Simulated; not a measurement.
# Al2P (quartet): correlated methods under varied settings

Aim: run Al2P (quartet) at one geometry under a spread of methods and options, and see what each costs and gives.

Program: an electronic-structure code, Gaussian basis. Level of theory: the settings change from run to run. These are calculated values, not measurements.

27 further runs of the same task are left out: 6 for a known fault of the program, 7 that didn't finish, 14 set aside as unsound or not needed. Runs told in other sessions of the task aren't counted.

### 1 The system

The geometry is a PBE0/def2-TZVP stationary point (not a proven minimum) of the parent state, kept for this charge and spin.

3 atoms, charge 0, spin multiplicity 4.

Atoms are counted from 1 here; the program's logs count them from 0.

Bond lengths: Al1–P2 2.200 Å, P2–Al3 2.200 Å. Angles: Al1–P2–Al3 180.0°.

### 2 BCCD(T) on ROHF/cc-pVDZ

File in.yaml:

```yaml
crystal:
  periodic: [false, false, false]
  atoms:
    - {symbol: Al, position_ang: [0.000000, 0.000000, 2.199700]}
    - {symbol: P, position_ang: [0.000000, 0.000000, 0.000000]}
    - {symbol: Al, position_ang: [0.000000, 0.000000, -2.199700]}
basis:
  gaussian: {orbitals: cc-pVDZ}
magnetization: {spin_polarized: false, initial_magnetization: 3}
correlation: {method: bccd_t, electrons: outside_noble_gas}
scf: {lower_state_search: off}
output: {forces: true}
```

The run is started by

```console
> dft run in.yaml --threads 1 --pin off --events-out ev --progress --plain --max-ram 2393MiB
```

Output (excerpt; [...] marks lines left out):

```text
Functional definition: HF
  name "HF"
  cite "Fock, Z. Phys. 61, 126 (1930) doi:10.1007/BF01340294"
  parent pbe
[...]
556 factors; integrals over basis functions are off by at most 7.0e-4 eV
[...]
mean field -22435.14099494 eV, -824.4762244792 hartree, gradient 3.1e-6 eV, S^2 3.750000; 2 other end points of the search recorded, 0 dependent functions left out
15 core orbitals not correlated: weight in the atoms' cores, before any rotation towards them, 1.000 or more for the frozen orbitals, at most 0.000 for the correlated occupied ones
reference -22435.14099494 eV, -824.4762244792 hartree; 7, 4 occupied and 32, 35 virtual orbitals, 556 factors
second order -4.56417442 eV of doubles, -0.07486606 eV of singles
cycle   1  -5.26738712 eV  change   -6.3e-1 eV  update   1.0e-1
[...]
cycle  35  -5.67217649 eV  change    1.2e-7 eV  update   1.9e-7
perturbative correction -0.44474729 eV, -0.0163441615 hartree
[...]
WARN: the results are in doubt because the forces break the atoms' symmetry
Total energy: -22441.25791872 eV, -824.7010172820 hartree
Atom 0 at     0.000000     0.000000     2.199700 Å, force    -0.000000     0.000000     2.235686 eV/Å
Atom 1 at     0.000000     0.000000     0.000000 Å, force     0.000000    -0.000000    -0.779276 eV/Å
Atom 2 at     0.000000     0.000000    -2.199700 Å, force    -0.000000     0.000000    -1.456410 eV/Å
Dipole moment:    -0.000000    -0.000000    -0.243912 e Å
In doubt: the forces break the atoms' symmetry
Checks for a lower state left out: starts, cluster_reference, orbital_swaps, neighbouring_geometries, increment
```

It took 8.5 s on 1 thread of Arm Neoverse V1, shared host.

From the report: correlation -6.1169 eV; largest double amplitude 0.21. Mind the lines of doubt at the end of the log.

### 3 CASSCF(3,8)/cc-pVDZ

File in.yaml:

```yaml
crystal:
  periodic: [false, false, false]
  atoms:
    - {symbol: Al, position_ang: [0.000000, 0.000000, 2.199700]}
    - {symbol: P, position_ang: [0.000000, 0.000000, 0.000000]}
    - {symbol: Al, position_ang: [0.000000, 0.000000, -2.199700]}
basis:
  gaussian: {orbitals: cc-pVDZ, fitting: {mean_field: def2-universal-jkfit}}
magnetization: {spin_polarized: false, initial_magnetization: 3}
hamiltonian: {pseudopotentials: {relativity: scalar}}
correlation: {active_space: {window: {electrons: 3, orbitals: 8}}}
```

Launched as before.

Output (excerpt; [...] marks lines left out):

```text
Functional definition: HF
  name "HF"
  cite "Fock, Z. Phys. 61, 126 (1930) doi:10.1007/BF01340294"
  parent pbe
[...]
384 factors; integrals over basis functions are off by at most 5.1e-2 eV
[...]
mean field -22476.47076538 eV, -825.9950655286 hartree, gradient 1.8e-6 eV, S^2 3.750000; 19 other end points of the search recorded, 0 dependent functions left out
reference -22476.47076538 eV, -825.9950655286 hartree; 22, 19 occupied and 32, 35 virtual orbitals, 384 factors
state -22476.60300211 eV, -825.9999251388 hartree
Total energy: -22476.60300211 eV, -825.9999251388 hartree
Relativity: scalar
```

It took 18 s on 1 thread of Arm Neoverse V1, shared host.

From the report: 56 determinants; active occupations 1.00, 0.99, 0.99, 0.01, 0.00, 0.00, 0.00, 0.00.

### 4 BCCD(T) on UHF/STO-3G

File in.yaml:

```yaml
crystal:
  periodic: [false, false, false]
  atoms:
    - {symbol: Al, position_ang: [0.000000, 0.000000, 2.199700]}
    - {symbol: P, position_ang: [0.000000, 0.000000, 0.000000]}
    - {symbol: Al, position_ang: [0.000000, 0.000000, -2.199700]}
basis:
  gaussian: {orbitals: STO-3G}
magnetization: {spin_polarized: true, initial_magnetization: 3}
correlation: {method: bccd_t, electrons: outside_noble_gas}
```

Same command.

Output (excerpt; [...] marks lines left out):

```text
Functional definition: HF
  name "HF"
  cite "Fock, Z. Phys. 61, 126 (1930) doi:10.1007/BF01340294"
  parent pbe
[...]
283 factors; integrals over basis functions are off by at most 6.8e-6 eV
[...]
mean field -22168.51126104 eV, -814.6777624865 hartree, gradient 1.8e-6 eV, S^2 3.762269; 25 other end points of the search recorded, 0 dependent functions left out
determinant -22168.51126104 eV, -814.6777624865 hartree, with singles and doubles -22170.65306296 eV, -814.7564722556 hartree
determinant -22168.35591444 eV, -814.6720536044 hartree, with singles and doubles -22170.55693397 eV, -814.7529395801 hartree
determinant -22167.63041116 eV, -814.6453918504 hartree, with singles and doubles -22170.75469730 eV, -814.7602072486 hartree
determinant -22167.54906760 eV, -814.6424025299 hartree, with singles and doubles -22170.81685543 eV, -814.7624915176 hartree
[...]
determinant -22168.35591444 eV, -814.6720536044 hartree, with singles and doubles -22170.62728786 eV, -814.7555250379 hartree
determinant -22167.63041116 eV, -814.6453918504 hartree, with singles and doubles -22170.73723019 eV, -814.7595653440 hartree
determinant -22167.54906760 eV, -814.6424025299 hartree, with singles and doubles -22170.77228399 eV, -814.7608535475 hartree
15 core orbitals not correlated: weight in the atoms' cores, before any rotation towards them, 0.999 or more for the frozen orbitals, at most 0.000 for the correlated occupied ones
reference -22167.54906760 eV, -814.6424025299 hartree; 7, 4 occupied and 5, 8 virtual orbitals, 283 factors
second order -2.23109009 eV of doubles, -0.00000000 eV of singles
cycle   1  -3.21107225 eV  change    1.2e-2 eV  update   1.5e-2
[...]
cycle  14  -3.17682542 eV  change   -2.1e-7 eV  update   1.5e-6
perturbative correction -0.24196460 eV, -0.0088920350 hartree
WARN: these amplitudes may be one of several solutions (largest doubles amplitude 0.33, level shift 6.20 eV)
Total energy: -22170.96785762 eV, -814.7680407459 hartree
```

It took 4.6 s on 1 thread of Arm Neoverse V1, shared host.

From the report: ⟨S²⟩ of the determinant 3.783 (pure quartet: 3.75); correlation -3.4188 eV; largest double amplitude 0.33. The report flags that the cluster equations may have other roots.

### 5 CCSDT/def2-SVP

in.yaml, as its differences from that of step 4:

```diff
@@ -7,4 +7,7 @@
 basis:
-  gaussian: {orbitals: STO-3G}
+  gaussian: {orbitals: def2-SVP}
 magnetization: {spin_polarized: true, initial_magnetization: 3}
-correlation: {method: bccd_t, electrons: outside_noble_gas}
+hamiltonian: {xc: {name: r2SCAN}}
+correlation: {method: ccsdt, electrons: valence}
+accuracy: high
+scf: {lower_state_search: off}
```

Same command.

Output (excerpt; [...] marks lines left out):

```text
Functional definition: r2SCAN
  name "r2SCAN"
  cite "Furness, Kaplan, Ning, Perdew & Sun, J. Phys. Chem. Lett. 11, 8208 (2020) doi:10.1021/acs.jpclett.0c02405"
  cite "Furness, Kaplan, Ning, Perdew & Sun, J. Phys. Chem. Lett. 11, 9248 (2020) doi:10.1021/acs.jpclett.0c03077"
  parent r2scan
[...]
891 factors; integrals over basis functions are off by at most 3.5e-9 eV
[...]
mean field -22469.62207034 eV, -825.7433806282 hartree, gradient 9.7e-9 eV, S^2 3.757993; 0 other end points of the search recorded, 0 dependent functions left out
15 core orbitals not correlated: weight in the atoms' cores, before any rotation towards them, 1.000 or more for the frozen orbitals, at most 0.000 for the correlated occupied ones
reference -22426.84014093 eV, -824.1711737209 hartree; 7, 4 occupied and 32, 35 virtual orbitals, 891 factors
second order -5.66947949 eV of doubles, -0.16765425 eV of singles
cycle   1  -5.87118038 eV  change   -7.1e-1 eV  update   1.1e-1
[...]
cycle  42  -6.81982064 eV  change   7.7e-10 eV  update  3.3e-10
WARN: these amplitudes may be one of several solutions (largest doubles amplitude 0.32, level shift 2.13 eV)
Total energy: -22433.65996156 eV, -824.4217975066 hartree
Checks for a lower state left out: stability, starts, cluster_reference, orbital_swaps, neighbouring_geometries, increment
```

Run time: 39 s. Hardware: 1 thread of Arm Neoverse V1, shared host; peak memory 0.28 GiB.

From the report: ⟨S²⟩ of the determinant 3.758 (pure quartet: 3.75); correlation -6.8198 eV; T1 0.009; largest double amplitude 0.32. The orbitals are Kohn-Sham ones, so correlation energy and T1 don't compare with those on Hartree-Fock orbitals. The report flags that the cluster equations may have other roots.

### 6 NEVPT2(3,8)/cc-pVDZ

File in.yaml:

```yaml
crystal:
  periodic: [false, false, false]
  atoms:
    - {symbol: Al, position_ang: [0.000000, 0.000000, 2.199700]}
    - {symbol: P, position_ang: [0.000000, 0.000000, 0.000000]}
    - {symbol: Al, position_ang: [0.000000, 0.000000, -2.199700]}
basis:
  gaussian: {orbitals: cc-pVDZ}
magnetization: {spin_polarized: false, initial_magnetization: 3}
hamiltonian: {pseudopotentials: {relativity: scalar}}
correlation: {method: sc_nevpt2, electrons: valence, active_space: {window: {electrons: 3, orbitals: 8}, states: [{multiplicity: 4, weights: [1, 0.5]}], root: 0}}
accuracy: high
```

Same command.

Output (excerpt; [...] marks lines left out):

```text
Functional definition: HF
  name "HF"
  cite "Fock, Z. Phys. 61, 126 (1930) doi:10.1007/BF01340294"
  parent pbe
[...]
1078 factors; integrals over basis functions are off by at most 3.4e-9 eV
[...]
mean field -22476.47150597 eV, -825.9950927447 hartree, gradient 8.3e-8 eV, S^2 3.750000; 19 other end points of the search recorded, 0 dependent functions left out
[...]
reference -22475.75779129 eV, -825.9688642142 hartree; 22, 19 occupied and 32, 35 virtual orbitals, 1078 factors
state -22476.57041516 eV, -825.9987275906 hartree
state -22476.29519296 eV, -825.9886133613 hartree
state -22476.57041516 eV, -825.9987275906 hartree; corrected -22481.08907952 eV, -826.1647854427 hartree
state -22476.29519296 eV, -825.9886133613 hartree; corrected -22480.86683506 eV, -826.1566181096 hartree
state -22475.68104958 eV, -825.9660440084 hartree
state -22475.58137951 eV, -825.9623812006 hartree
state -22475.68104958 eV, -825.9660440084 hartree; corrected -22480.62751988 eV, -826.1478234388 hartree
state -22475.58137951 eV, -825.9623812006 hartree; corrected -22480.58455159 eV, -826.1462443834 hartree
state -22476.57041516 eV, -825.9987275906 hartree; corrected -22481.08907952 eV, -826.1647854427 hartree
state -22476.29519296 eV, -825.9886133613 hartree; corrected -22480.86683506 eV, -826.1566181096 hartree
Total energy: -22481.08907952 eV, -826.1647854427 hartree
Relativity: scalar
```

Run time: 56 s. Hardware: 1 thread of Arm Neoverse V1, shared host.

From the report: 31 determinants; active occupations (of the averaged states) 1.00, 0.99, 0.66, 0.33, 0.00, 0.00, 0.00, 0.00.

### 7 All runs side by side

 † marks a result that the program doubts.

```csv
level,correlated,functions,energy (eV),time
BCCD(T) on ROHF/cc-pVDZ †,outside noble gas,54,-22441.2579,8.5 s
"CASSCF(3,8)/cc-pVDZ (relativity set)",,54,-22476.6030,18 s
BCCD(T) on UHF/STO-3G †,outside noble gas,27,-22170.9679,4.6 s
CCSDT/def2-SVP (on r2SCAN orbitals) †,valence,54,-22433.6600,39 s
"NEVPT2(3,8)/cc-pVDZ (lowest root of an average, relativity set)",valence,54,-22481.0891,56 s
```

### 8 What came out

| quantity | value |
| --- | --- |
| runs | 5 |
| quickest | BCCD(T) on UHF/STO-3G †, 4.6 s |
| slowest | NEVPT2(3,8)/cc-pVDZ (lowest root of an average, relativity set), 56 s |

What this shows: Total energies in different bases, with other cores or another treatment of relativity can't be set against each other. NEVPT2(3,8)/cc-pVDZ (lowest root of an average, relativity set) took 12 times as long as BCCD(T) on UHF/STO-3G †; the jobs differ in more than the method.
